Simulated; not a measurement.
# SiNH₂ (quartet): inputs that go wrong at distance Si1–N2 = 3.021 Å

2 inputs are run for SiNH₂ (quartet) as typed; the log has to tell whether the result can be used and what must change.

The runs use an electronic-structure code, Gaussian basis; the settings change from run to run.

## (1) What is computed

The geometry derives from a PBE0/def2-TZVP stationary point (not a proven minimum). One bond is set to the value named and the two fragments are kept rigid.

4 atoms, charge 0, spin multiplicity 4.

Atoms are counted from 1 here; the program's logs count them from 0.

Bond lengths: Si1–H3 1.470 Å, Si1–H4 1.470 Å. Angles: H3–Si1–H4 124.6°.

## (2) Attempt 1

The input, in.yaml:

```yaml
crystal:
  periodic: [false, false, false]
  atoms:
    - {symbol: Si, position_ang: [0.000000, 0.000000, 0.928102]}
    - {symbol: N, position_ang: [0.000000, 0.000000, -2.092898]}
    - {symbol: H, position_ang: [0.000000, 1.301958, 1.611407]}
    - {symbol: H, position_ang: [0.000000, -1.301958, 1.611407]}
basis:
  gaussian: {orbitals: def2-mTZVP}
magnetization: {spin_polarized: false, initial_magnetization: 3}
correlation: {method: fic_mrcisd_q, electrons: outside_noble_gas, active_space: {window: {electrons: 5, orbitals: 5}, places: [1, 2]}}
scf: {omitted_lower_state_checks: [cluster_reference]}
```

Run with:

```sh
dft run in.yaml --threads 1 --pin off --events-out ev --progress --plain --max-ram 2393MiB
```

Output:

```text
Error: invalid value for `correlation.active_space`: name one of window, places and ras
```

Wall time 0.03 s (1 thread of Intel Xeon 6975P-C, shared host).

**Diagnosis.** The run was refused. The active space is defined twice. Fix: keep one definition.

## (3) Attempt 2

The input, in.yaml:

```yaml
crystal:
  periodic: [false, false, false]
  atoms:
    - {symbol: Si, position_ang: [0.000000, 0.000000, 0.928102]}
    - {symbol: N, position_ang: [0.000000, 0.000000, -2.092898]}
    - {symbol: H, position_ang: [0.000000, 1.301958, 1.611407]}
    - {symbol: H, position_ang: [0.000000, -1.301958, 1.611407]}
basis:
  gaussian: {orbitals: cc-pVDZ}
magnetization: {spin_polarized: false, initial_magnetization: 3}
correlation: {active_space: {ras: {orbitals: [4, 3, 29], electrons: 31, max_holes: 2, max_particles: 2}, fixed_orbitals: true}}
scf: {lower_state_search: light}
```

The command is unchanged.

Output:

```text
Functional definition: HF
  name "HF"
  cite "Fock, Z. Phys. 61, 126 (1930) doi:10.1007/BF01340294"
  parent pbe
  exchange = exact_x
  correlation = 0
406 factors; integrals over basis functions are off by at most 1.2e-3 eV
mean field evaluation 1: about -9366.6511 eV, gradient 1.5e1 eV
mean field evaluation 2: about -9366.6732 eV, gradient 1.5e1 eV
mean field evaluation 4: about -9368.5444 eV, gradient 9.8e0 eV
mean field evaluation 8: about -9370.6382 eV, gradient 2.3e0 eV
mean field evaluation 16: about -9370.7738 eV, gradient 9.1e-3 eV
mean field evaluation 32: about -9367.4370 eV, gradient 1.3e0 eV
mean field -9370.77377498 eV, -344.3695844918 hartree, gradient 8.2e-6 eV, S^2 3.750000; 1 other end points of the search recorded, 0 dependent functions left out
reference -9370.77377498 eV, -344.3695844918 hartree; 13, 10 occupied and 29, 32 virtual orbitals, 406 factors
Error: 31 electrons in 36 orbitals form no window around the highest filled level of the reference
```

Wall time 0.24 s (1 thread of Intel Xeon 6975P-C, shared host).

Diagnosis: The run stopped with an error. The electron count of the restricted space is wrong. Fix: count the correlated electrons again.

## (4) Summary

```csv
attempt,level,ended,cause,time
1,"MRCISD+Q(5,5)/def2-mTZVP",refused,the active space is defined twice,0.03 s
2,CISD/cc-pVDZ,stopped by an error,the electron count of the restricted space is wrong,0.24 s
```

1 refused, 1 stopped by an error.
